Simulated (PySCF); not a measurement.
# [SiPH4]− (SMILES [SiH2-]P) at SVWN5/STO-3G

Aim: the vertical ionisation energy of [SiPH4]− at SVWN5/STO-3G, from 2 runs. The job is set up through a Python script.

The results are computed with PySCF 2.14.0.

5 further runs of the same task are left out: 5 set aside as unsound or not needed.

### Step 1. The molecule

The species is [SiPH4]− (6 atoms), meant as a singlet with charge -1. SMILES: `[SiH2-]P`. Geometry: relaxed at GFN2-xTB. This is one conformer, not always the lowest.

Bond lengths: Si1–P2 2.225 Å, Si1–H3 1.503 Å, Si1–H4 1.503 Å, P2–H5 1.375 Å, P2–H6 1.375 Å. Angles: Si1–P2–H5 94.0°, Si1–P2–H6 94.1°, P2–Si1–H3 96.4°, P2–Si1–H4 96.5°, H5–P2–H6 91.3°, H3–Si1–H4 96.7°.

### Step 2. A single-point energy at SVWN5/STO-3G

job.py

```python
from pyscf import gto, dft

mol = gto.Mole()
mol.atom = '''
Si     0.675861    -1.927237    -0.250615
P     -0.671287     2.024615     0.250578
H     -0.731494    -3.024677     1.959381
H     -1.213355    -2.660942    -2.240951
H      0.769874     2.958253    -1.700413
H      1.170402     2.629989     1.982020
'''
mol.charge = -1
mol.spin = 0
mol.unit = 'bohr'
mol.max_memory = 1860
mol.basis = 'sto-3g'
mol.verbose = 4
mol.build()

mf = dft.RKS(mol)
mf.xc = 'svwn'
mf.grids.level = 5
mf.conv_tol = 1e-10
mf.kernel()
if not mf.converged:
    mf = mf.newton().run(mf.mo_coeff, mf.mo_occ)

e_tot = mf.e_tot
print(f'total energy: {e_tot:.8f} hartree')
```

On the command line:

```bash
$ OMP_NUM_THREADS=1 python job.py
```

Output:

```text
PySCF version 2.14.0

[INPUT] num. atoms = 6
[INPUT] num. electrons = 34
[INPUT] charge = -1
[INPUT] spin (= nelec alpha-beta = 2S) = 0
[INPUT] symmetry False subgroup None
[INPUT] Mole.unit = bohr
[INPUT] Symbol           X                Y                Z      unit          X                Y                Z       unit  Magmom
[INPUT]  1 Si     0.357650238950  -1.019849900442  -0.132619746715 AA    0.675861000000  -1.927237000000  -0.250615000000 Bohr   0.0
[INPUT]  2 P     -0.355229782387   1.071380118887   0.132600167158 AA   -0.671287000000   2.024615000000   0.250578000000 Bohr   0.0
[INPUT]  3 H     -0.387089954725  -1.600590138794   1.036859772710 AA   -0.731494000000  -3.024677000000   1.959381000000 Bohr   0.0
[INPUT]  4 H     -0.642079814756  -1.408109865980  -1.185860199988 AA   -1.213355000000  -2.660942000000  -2.240951000000 Bohr   0.0
[INPUT]  5 H      0.407399776080   1.565440071736  -0.899819808752 AA    0.769874000000   2.958253000000  -1.700413000000 Bohr   0.0
[INPUT]  6 H      0.619350066015   1.391730243770   1.048839815588 AA    1.170402000000   2.629989000000   1.982020000000 Bohr   0.0

nuclear repulsion = 83.5745456213296
number of shells = 14
number of NR pGTOs = 66
number of NR cGTOs = 22
basis = sto-3g
ecp = {}

******** <class 'pyscf.dft.rks.RKS'> ********
method = RKS
initial guess = minao
damping factor = 0
level_shift factor = 0
DIIS = <class 'pyscf.scf.diis.CDIIS'>
diis_start_cycle = 1
diis_space = 8
diis_damp = 0
SCF conv_tol = 1e-10
SCF conv_tol_grad = None
SCF max_cycles = 50
direct_scf = True
direct_scf_tol = 1e-13
XC library pyscf.dft.libxc version 7.0.0
    S. Lehtola, C. Steigemann, M. J.T. Oliveira, and M. A.L. Marques.,  SoftwareX 7, 1–5 (2018)
XC functionals = svwn
    P. A. M. Dirac.,  Math. Proc. Cambridge Philos. Soc. 26, 376 (1930)
    F. Bloch.,  Z. Phys. 57, 545 (1929)
    S. H. Vosko, L. Wilk, and M. Nusair.,  Can. J. Phys. 58, 1200 (1980)
radial grids:
    Treutler-Ahlrichs [JCP 102, 346 (1995); DOI:10.1063/1.469408] (M4) radial grids

becke partition: Becke, JCP 88, 2547 (1988); DOI:10.1063/1.454033
pruning grids: <function nwchem_prune>
grids dens level: 5
symmetrized grids: False
atomic radii adjust function: <function treutler_atomic_radii_adjust>
small_rho_cutoff = 0
Set gradient conv threshold to 1e-05
Initial guess from minao.
tot grids = 181304
init E= -623.05497739697
  HOMO = -0.16229117167335  LUMO = 0.107863423990742  gap/eV = 7.35128
cycle= 1 E= -623.287619029694  delta_E= -0.233  |g|= 0.171  |ddm|=  2.8
  HOMO = 0.302757742311316  LUMO = 0.489728641955744  gap/eV = 5.08774
cycle= 2 E= -623.293054667506  delta_E= -0.00544  |g|= 0.145  |ddm|= 0.782
  HOMO = 0.275213616445319  LUMO = 0.491586598677681  gap/eV = 5.88781
cycle= 3 E= -623.303429149038  delta_E= -0.0104  |g|= 0.00694  |ddm|= 0.338
  HOMO = 0.274577409379792  LUMO = 0.494027254371738  gap/eV = 5.97153
cycle= 4 E= -623.303455676747  delta_E= -2.65e-05  |g|= 0.00219  |ddm|= 0.0281
  HOMO = 0.274563506352771  LUMO = 0.49351150885767  gap/eV = 5.95788
cycle= 5 E= -623.303459195911  delta_E= -3.52e-06  |g|= 0.000318  |ddm|= 0.00866
  HOMO = 0.274516747397806  LUMO = 0.493544319606346  gap/eV = 5.96004
cycle= 6 E= -623.303459243628  delta_E= -4.77e-08  |g|= 0.000112  |ddm|= 0.00101
  HOMO = 0.274529926226331  LUMO = 0.493529140404706  gap/eV = 5.95927
cycle= 7 E= -623.303459249164  delta_E= -5.54e-09  |g|= 6.19e-06  |ddm|= 0.000225
  HOMO = 0.274530311786139  LUMO = 0.493528091581727  gap/eV = 5.95923
cycle= 8 E= -623.303459249194  delta_E= -3e-11  |g|= 6.18e-07  |ddm|= 2.59e-05
  HOMO = 0.27453044565292  LUMO = 0.493528068697637  gap/eV = 5.95923
Extra cycle  E= -623.303459249195  delta_E= -9.09e-13  |g|= 4.31e-07  |ddm|= 3.29e-06
converged SCF energy = -623.303459249195
total energy: -623.30345925 hartree
```

It took 2 s on 1 thread of Arm Neoverse V1, shared host; peak memory 0.15 GiB.

### Step 3. Doublet neutral SiPH4

job.py

```python
from pyscf import gto, dft

mol = gto.M(
    atom='''
Si     0.675861    -1.927237    -0.250615
P     -0.671287     2.024615     0.250578
H     -0.731494    -3.024677     1.959381
H     -1.213355    -2.660942    -2.240951
H      0.769874     2.958253    -1.700413
H      1.170402     2.629989     1.982020
''',
    max_memory=1860,
    spin=1,
    unit='bohr',
    basis='sto-3g',
    verbose=3,
)

mf = dft.UKS(mol, xc='svwn')
mf.grids.level = 5
mf.conv_tol = 1e-10
mf.kernel()
if not mf.converged:
    mf = mf.newton().run(mf.mo_coeff, mf.mo_occ)

etot = mf.e_tot
print('E = %.10f Eh' % etot)
```

On the command line:

```bash
$ OMP_NUM_THREADS=1 python job.py
```

Output:

```text
converged SCF energy = -623.421624374749  <S^2> = 0.75055525  2S+1 = 2.0005552
E = -623.4216243747 Eh
```

It took 2.9 s on 1 thread of Arm Neoverse V1, shared host; peak memory 0.15 GiB.

### Step 4. Outcome

Level: SVWN5/STO-3G.

| quantity | value |
| --- | --- |
| singlet [SiPH4]−: total energy | -623.30346 Eh |
| singlet [SiPH4]−: HOMO energy | 7.47 eV |
| singlet [SiPH4]−: LUMO energy | 13.43 eV |
| singlet [SiPH4]−: HOMO–LUMO gap (to an unbound level, set by the basis) | 5.96 eV |
| doublet neutral SiPH4: total energy | -623.42162 Eh |
| doublet neutral SiPH4: dipole moment | 1.25 D |
| doublet neutral SiPH4: HOMO energy (highest over α and β) | -1.96 eV |
| doublet neutral SiPH4: LUMO energy (lowest over α and β) | -0.83 eV |
| doublet neutral SiPH4: ⟨S²⟩ | 0.751 |
| vertical detachment energy (to the doublet neutral) | -3.215 eV |

**Reading.** The species is unbound against losing an electron at this level, by 3.22 eV (−74 kcal/mol); missing correlation or diffuse functions can give that sign where the real anion is bound. In a minimal basis such a difference can be off by several eV, whatever the method. The HOMO (singlet [SiPH4]−) lies at positive energy, 7.47 eV, as semi-local functionals often give for anions; only total energies tell whether the electron is bound.
